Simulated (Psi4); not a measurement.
# wB97X/cc-pVDZ run of C4H4 (SMILES C#CC=C)

Aim: the vertical ionisation energy of C4H4 at wB97X/cc-pVDZ, from 2 runs. 

The calculation is run with Psi4 1.11.

**The experiment to reproduce.**

From NIST CCCBDB, for the gas: dipole moment 0.22 D.

The results are compared with them further down.

## 1. The structure to begin with

C4H4: 8 atoms, total charge 0, spin state singlet. As SMILES, `C#CC=C`. The coordinates come from a PBE0-D4/def2-TZVP relaxation.

Bond lengths: C1–C2 1.203 Å, C2–C3 1.418 Å, C3–C4 1.332 Å, C1–H5 1.064 Å, C3–H6 1.087 Å, C4–H7 1.083 Å, C4–H8 1.083 Å. Angles: C1–C2–C3 178.4°, C2–C3–C4 124.2°, C2–C1–H5 179.5°, C2–C3–H6 116.0°, C4–C3–H6 119.8°, C3–C4–H7 120.7°, C3–C4–H8 121.4°, H7–C4–H8 117.8°.

## 2. A single-point energy at wB97X/cc-pVDZ

calc.py reads:

```python
import psi4

psi4.set_memory(2200000000)
psi4.set_num_threads(1)
psi4.core.set_output_file('c4h4.out', False)

molecule = psi4.geometry("""
0 1
C     -1.091410     1.580200    -0.894340
C     -0.344360     0.836000    -0.315100
C      0.557310    -0.009980     0.378930
C      0.447630    -1.336260     0.433930
H     -1.757270     2.231190    -1.409380
H      1.379720     0.485740     0.888310
H      1.169620    -1.929270     0.981270
H     -0.361240    -1.857610    -0.063610
symmetry c1
""")

psi4.set_options({
    'basis': 'cc-pVDZ',
    'puream': True,
    'e_convergence': 1e-09,
    'd_convergence': 1e-08,
    'scf_type': 'pk',
    'dft_radial_points': 99,
    'dft_spherical_points': 590,
})

result, w = psi4.energy("WB97X", return_wfn=True)
psi4.oeprop(w, "QUADRUPOLE", "LOWDIN_CHARGES", "MAYER_INDICES")
print(f'total energy {result:.8f} hartree = {result * 27.211386:.5f} eV')
```

Launch:

```
python calc.py
```

c4h4.out:

```text
[...]
  Running in c1 symmetry.
[...]
  Nuclear repulsion =   90.450175795155275
[...]
  Multiplicity = 1
[...]
  Nalpha       = 14
  Nbeta        = 14
[...]
    Number of basis functions: 76
[...]
   @RKS iter   1:  -154.58570905785319   -8.59284e-01   5.46425e-03 DIIS/ADIIS
[...]
   @RKS iter  12:  -154.69192320402922   -1.29319e-11   5.27010e-09 DIIS
[...]
    Orbital Energies [Eh]
    ---------------------
    Doubly Occupied:
       1A    -10.299443     2A    -10.284637     3A    -10.277401
       4A    -10.270964     5A     -0.942140     6A     -0.863456
       7A     -0.742594     8A     -0.644407     9A     -0.605426
      10A     -0.558284    11A     -0.487174    12A     -0.450067
      13A     -0.380765    14A     -0.342406
[...]
  @RKS Final Energy:  -154.69192320402922
   => Energetics <=
    Nuclear Repulsion Energy =             90.4501757951552747
    One-Electron Energy =                -385.4407387859038181
    Two-Electron Energy =                 156.2082257136344481
    DFT Exchange-Correlation Energy =     -15.9095859269151116
    Empirical Dispersion Energy =           0.0000000000000000
    VV10 Nonlocal Energy =                  0.0000000000000000
    Total Energy =                       -154.6919232040292229
[...]
 Multipole Moments:
 ------------------------------------------------------------------------------------
     Multipole            Electronic (a.u.)      Nuclear  (a.u.)        Total (a.u.)
 ------------------------------------------------------------------------------------
 L = 1.  Multiply by 2.5417464519 to convert [e a0] to [Debye]
 Dipole X            :         -0.6683572            0.7451945            0.0768373
 Dipole Y            :          1.7250446           -1.8506709           -0.1256264
 Dipole Z            :         -0.6215763            0.6859619            0.0643856
 Magnitude           :                                                    0.1607217
 L = 2.  Multiply by 1.3450342976 to convert [e a0^2] to [Debye ang]
 Quadrupole XX       :        -78.0043366           61.6162839          -16.3880527
 Quadrupole XY       :         70.4811848          -71.9060928           -1.4249080
[...]
```

On the terminal:

```text
total energy -154.69192320 hartree = -4209.38163 eV
```

Run time: 44 s. Hardware: 1 thread of Intel Xeon at 2.50GHz (Skylake/Cascade Lake), shared host; peak memory 1.2 GiB.

## 3. The doublet cation at the same level

c4h4.in reads:

```
memory 2200 MB

molecule {
  1 2
  C     -1.091410     1.580200    -0.894340
  C     -0.344360     0.836000    -0.315100
  C      0.557310    -0.009980     0.378930
  C      0.447630    -1.336260     0.433930
  H     -1.757270     2.231190    -1.409380
  H      1.379720     0.485740     0.888310
  H      1.169620    -1.929270     0.981270
  H     -0.361240    -1.857610    -0.063610
  units angstrom
  symmetry c1
  no_reorient
  no_com
}

set {
  reference uks
  puream true
  e_convergence 1e-09
  d_convergence 1e-08
  scf_type pk
  dft_radial_points 99
  dft_spherical_points 590
  maxiter 100
}

E, wfn = energy('wb97x/cc-pVDZ', return_wfn=True)
oeprop(wfn, 'MAYER_INDICES', 'QUADRUPOLE', 'LOWDIN_CHARGES')
```

Launch:

```
psi4 -i c4h4.in -o c4h4.out -n 1
```

c4h4.out:

```text
[...]
  Running in c1 symmetry.
[...]
  Nuclear repulsion =   90.450175795155275
[...]
  Multiplicity = 2
[...]
  Nalpha       = 14
  Nbeta        = 13
[...]
    Number of basis functions: 76
[...]
   @UKS iter   1:  -154.30963473857980   -5.83209e-01   3.04800e-03 ADIIS/DIIS
[...]
   @UKS iter  17:  -154.34778779925898   -1.59162e-12   4.20520e-09 DIIS
[...]
   @S^2 Observed:                7.863734939E-01
[...]
    Orbital Energies [Eh]
    ---------------------
    Alpha Occupied:
       1A    -10.564597     2A    -10.562952     3A    -10.562337
       4A    -10.551479     5A     -1.213186     6A     -1.148783
       7A     -0.998665     8A     -0.895109     9A     -0.859645
      10A     -0.815711    11A     -0.730596    12A     -0.722583
      13A     -0.645830    14A     -0.627176
    Alpha Virtual:
      15A     -0.207543    16A     -0.110428    17A     -0.037560
      18A     -0.004031    19A      0.001185    20A      0.010198
      21A      0.050741    22A      0.146299    23A      0.174382
      24A      0.224871    25A      0.256008    26A      0.312334
[...]
  @UKS Final Energy:  -154.34778779925898
   => Energetics <=
    Nuclear Repulsion Energy =             90.4501757951552747
    One-Electron Energy =                -378.1037970560357735
    Two-Electron Energy =                 149.0691085040019175
    DFT Exchange-Correlation Energy =     -15.7632750423803678
    Empirical Dispersion Energy =           0.0000000000000000
    VV10 Nonlocal Energy =                  0.0000000000000000
    Total Energy =                       -154.3477877992589811
[...]
 Multipole Moments:
 ------------------------------------------------------------------------------------
     Multipole            Electronic (a.u.)      Nuclear  (a.u.)        Total (a.u.)
 ------------------------------------------------------------------------------------
 L = 1.  Multiply by 2.5417464519 to convert [e a0] to [Debye]
 Dipole X            :          3.8396932           -4.0707535           -0.2310603
 Dipole Y            :         -9.8942675           10.1096757            0.2154083
 Dipole Z            :          3.5694047           -3.7471190           -0.1777143
 Magnitude           :                                                    0.3624527
 L = 2.  Multiply by 1.3450342976 to convert [e a0^2] to [Debye ang]
 Quadrupole XX       :        -73.2033218           62.1882739          -11.0150479
 Quadrupole XY       :         68.0836776          -73.3266245           -5.2429469
[...]
```

Wall time 75 s (1 thread of Intel Xeon at 2.50GHz (Skylake/Cascade Lake), shared host); peak memory 1.2 GiB.

## 4. Outcome

At wB97X/cc-pVDZ:

| quantity | value |
| --- | --- |
| singlet C4H4: total energy | -154.69192 Eh |
| singlet C4H4: dipole moment | 0.41 D |
| singlet C4H4: HOMO energy | -9.32 eV |
| singlet C4H4: LUMO energy | 1.46 eV |
| singlet C4H4: HOMO–LUMO gap | 10.78 eV |
| doublet cation: total energy | -154.34779 Eh |
| doublet cation: HOMO energy (highest over α and β) | -17.07 eV |
| doublet cation: LUMO energy (lowest over α and β) | -9.39 eV |
| doublet cation: ⟨S²⟩ | 0.786 |
| vertical ionisation energy (to the doublet cation) | 9.364 eV |

In words: The vertical ionisation energy comes to 9.36 eV (904 kJ/mol). −ε(HOMO) before ionisation, 9.32 eV, is 0.05 eV below this ionisation energy. At wB97X/cc-pVDZ: The measured dipole moment is 0.22 D (NIST CCCBDB); the computed value is 0.19 D (86 %) too high.
